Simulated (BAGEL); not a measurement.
# HF/6-31G(d) (density fitting with qzvpp-jkfit, spherical functions) run of C4H6 (cyclobutene)

What is the vertical singlet–triplet gap of C4H6 (cyclobutene) at HF/6-31G* (density fitting with qzvpp-jkfit, spherical functions)? 

The calculation is run with BAGEL 1.2.2.

2 further runs of the same task are left out: 2 set aside as unsound or not needed. Runs told in other sessions of the task aren't counted.

**Measured values to compare with.**

NIST CCCBDB quotes, for the gas: dipole moment 0.13 D.

The results are compared with them further down.

**1. The molecule**

The species is C4H6 (10 atoms), meant as a singlet with charge 0. As SMILES, `C1=CCC1`. The shape is that of a PBE0-D4/def2-TZVP optimisation.

Bond lengths: C1–C2 1.334 Å, C2–C3 1.508 Å, C1–C4 1.508 Å, C3–C4 1.558 Å, C1–H5 1.084 Å, C2–H6 1.084 Å, C3–H7 1.093 Å, C3–H8 1.094 Å, C4–H9 1.093 Å, C4–H10 1.094 Å. Some angles: C1–C2–C3 94.3°, C2–C1–C4 94.3°, C2–C3–C4 85.7°, C1–C4–C3 85.7°, C1–C2–H6 133.5°, C3–C2–H6 132.2°, C2–C1–H5 133.5°, C4–C1–H5 132.2°, C2–C3–H7 115.8°, C2–C3–H8 115.8°.

**2. The energy at HF/6-31G(d) (density fitting with qzvpp-jkfit, spherical functions)**

input.json

```json
{ "bagel": [

{
  "title": "molecule",
  "basis": "6-31gs.json",
  "df_basis": "qzvpp-jkfit",
  "angstrom": true,
  "geometry": [
    { "atom": "C", "xyz": [   -0.330000,    1.010500,   -0.386400 ] },
    { "atom": "C", "xyz": [   -1.095000,    0.121800,    0.249600 ] },
    { "atom": "C", "xyz": [    0.015700,   -0.884200,    0.415100 ] },
    { "atom": "C", "xyz": [    0.909300,    0.154000,   -0.327900 ] },
    { "atom": "H", "xyz": [   -0.516400,    1.994800,   -0.800900 ] },
    { "atom": "H", "xyz": [   -2.137500,    0.111500,    0.547000 ] },
    { "atom": "H", "xyz": [   -0.118800,   -1.833400,   -0.110700 ] },
    { "atom": "H", "xyz": [    0.317500,   -1.095900,    1.444600 ] },
    { "atom": "H", "xyz": [    1.737300,    0.553600,    0.264000 ] },
    { "atom": "H", "xyz": [    1.301000,   -0.184000,   -1.291300 ] }
  ]
},
{
  "title": "hf"
},
{
  "title": "print",
  "file": "orbitals.molden",
  "orbitals": true
}

]}
```

The basis set 6-31G* is read from a file made from the Basis Set Exchange's data (not shown).

The run is started by

```
$ BAGEL_NUM_THREADS=1 BAGEL input.json > input.out
```

Output:

```text
* using 1 threads per process

  ===============================================================
  ===============================================================

  *** Geometry ***

  { "atom" : "C", "xyz" : [     -0.623610,      1.909568,     -0.730190 ] },
  { "atom" : "C", "xyz" : [     -2.069250,      0.230169,      0.471676 ] },
  { "atom" : "C", "xyz" : [      0.029669,     -1.670896,      0.784425 ] },
  { "atom" : "C", "xyz" : [      1.718328,      0.291018,     -0.619641 ] },
  { "atom" : "H", "xyz" : [     -0.975855,      3.769626,     -1.513482 ] },
  { "atom" : "H", "xyz" : [     -4.039290,      0.210704,      1.033680 ] },
  { "atom" : "H", "xyz" : [     -0.224499,     -3.464624,     -0.209193 ] },
  { "atom" : "H", "xyz" : [      0.599988,     -2.070951,      2.729898 ] },
  { "atom" : "H", "xyz" : [      3.283021,      1.046152,      0.498888 ] },
  { "atom" : "H", "xyz" : [      2.458534,     -0.347710,     -2.440203 ] },

  Number of auxiliary basis functions:      408

  Since a DF basis is specified, we compute 2- and 3-index integrals:
    o Being stored without compression. Storage requirement is 0.015 GB

  Number of basis functions:       68
  Number of electrons      :       30

    * METHOD: MOLECULE                             0.16

  *** RHF ***

  === Nuclear Repulsion ===
   113.6949357579

      * DIIS with orbital gradients will be used.

  === RHF iteration (6-31gs.json) ===
      0       -154.79746225          0.01704196           0.03
      1       -154.88434488          0.00666034           0.03
      2       -154.89714018          0.00197215           0.03
      3       -154.89841090          0.00018237           0.03
      4       -154.89842772          0.00005123           0.03
      5       -154.89842910          0.00001347           0.03
      6       -154.89842920          0.00000251           0.03
      7       -154.89842921          0.00000075           0.03
      8       -154.89842921          0.00000009           0.03
      9       -154.89842921          0.00000003           0.03
     10       -154.89842921          0.00000001           0.03
    * SCF iteration converged.

    * Permanent dipole moment:
           (   -0.007561,     0.006006,    -0.000739) a.u.

    * METHOD: HF                                   0.44

    * METHOD: PRINT                                0.01

  ===============================================================
```

Run time: 0.74 s. Hardware: 1 thread of Arm Neoverse V1, shared host.

**3. The triplet**

input.json

```json
{ "bagel" : [

{
  "title" : "molecule",
  "basis" : "6-31gs.json",
  "df_basis" : "qzvpp-jkfit",
  "angstrom" : true,
  "geometry" : [
    { "atom" : "C", "xyz" : [   -0.330000,    1.010500,   -0.386400 ] },
    { "atom" : "C", "xyz" : [   -1.095000,    0.121800,    0.249600 ] },
    { "atom" : "C", "xyz" : [    0.015700,   -0.884200,    0.415100 ] },
    { "atom" : "C", "xyz" : [    0.909300,    0.154000,   -0.327900 ] },
    { "atom" : "H", "xyz" : [   -0.516400,    1.994800,   -0.800900 ] },
    { "atom" : "H", "xyz" : [   -2.137500,    0.111500,    0.547000 ] },
    { "atom" : "H", "xyz" : [   -0.118800,   -1.833400,   -0.110700 ] },
    { "atom" : "H", "xyz" : [    0.317500,   -1.095900,    1.444600 ] },
    { "atom" : "H", "xyz" : [    1.737300,    0.553600,    0.264000 ] },
    { "atom" : "H", "xyz" : [    1.301000,   -0.184000,   -1.291300 ] }
  ]
},
{ "title" : "uhf", "nopen" : 2 },
{ "title" : "print", "file" : "orbitals.molden", "orbitals" : true }

]}
```

The basis set 6-31G* is read from a file made from the Basis Set Exchange's data (not shown).

The run is started by

```
$ BAGEL_NUM_THREADS=1 BAGEL input.json > input.out
```

Output:

```text
* using 1 threads per process

  ===============================================================
  ===============================================================

  *** Geometry ***

  { "atom" : "C", "xyz" : [     -0.623610,      1.909568,     -0.730190 ] },
  { "atom" : "C", "xyz" : [     -2.069250,      0.230169,      0.471676 ] },
  { "atom" : "C", "xyz" : [      0.029669,     -1.670896,      0.784425 ] },
  { "atom" : "C", "xyz" : [      1.718328,      0.291018,     -0.619641 ] },
  { "atom" : "H", "xyz" : [     -0.975855,      3.769626,     -1.513482 ] },
  { "atom" : "H", "xyz" : [     -4.039290,      0.210704,      1.033680 ] },
  { "atom" : "H", "xyz" : [     -0.224499,     -3.464624,     -0.209193 ] },
  { "atom" : "H", "xyz" : [      0.599988,     -2.070951,      2.729898 ] },
  { "atom" : "H", "xyz" : [      3.283021,      1.046152,      0.498888 ] },
  { "atom" : "H", "xyz" : [      2.458534,     -0.347710,     -2.440203 ] },

  Number of auxiliary basis functions:      408

  Since a DF basis is specified, we compute 2- and 3-index integrals:
    o Being stored without compression. Storage requirement is 0.015 GB

  Number of basis functions:       68
  Number of electrons      :       30

    * METHOD: MOLECULE                             0.16

  *** Open-shell HF ***

  === Nuclear Repulsion ===
   113.6949357579

      * DIIS with orbital gradients will be used.

  === UHF iteration (6-31gs.json) ===
      0       -154.64644393          0.03385150           0.06
      1       -154.75311850          0.01292375           0.06
      2       -154.76903416          0.00630099           0.06
      3       -154.77226653          0.00140489           0.06
      4       -154.77299056          0.00021428           0.06
      5       -154.77306322          0.00008500           0.06
      6       -154.77308273          0.00001578           0.06
      7       -154.77308903          0.00000849           0.06
      8       -154.77309221          0.00000258           0.06
      9       -154.77309252          0.00000049           0.06
     10       -154.77309253          0.00000018           0.06
     11       -154.77309253          0.00000011           0.06
     12       -154.77309253          0.00000006           0.06
     13       -154.77309253          0.00000001           0.06
     14       -154.77309253          0.00000001           0.06
    * SCF iteration converged.

    * S^2 (UHF) is 2.0240

    * Permanent dipole moment:
           (   -0.045727,     0.036250,    -0.004371) a.u.

    * METHOD: UHF                                  1.05

    * METHOD: PRINT                                0.01

  ===============================================================
```

Run time: 1.4 s. Hardware: 1 thread of Arm Neoverse V1, shared host.

**4. Results**

Level: HF/6-31G* (density fitting with qzvpp-jkfit, spherical functions).

| quantity | value |
| --- | --- |
| singlet: total energy | -154.89843 Eh |
| singlet: dipole moment | 0.02 D |
| singlet: HOMO energy | -9.41 eV |
| singlet: LUMO energy | 5.13 eV |
| singlet: HOMO–LUMO gap | 14.54 eV |
| triplet: total energy | -154.77309 Eh |
| triplet: dipole moment | 0.15 D |
| triplet: ⟨S²⟩ | 2.024 |
| vertical energy of the triplet above the singlet | 3.411 eV |

What this shows: At this shape the triplet lies 3.41 eV (329 kJ/mol) above the singlet. At HF/6-31G*: The measured dipole moment is 0.13 D (NIST CCCBDB); the computed value is 0.11 D (81 %) too low.
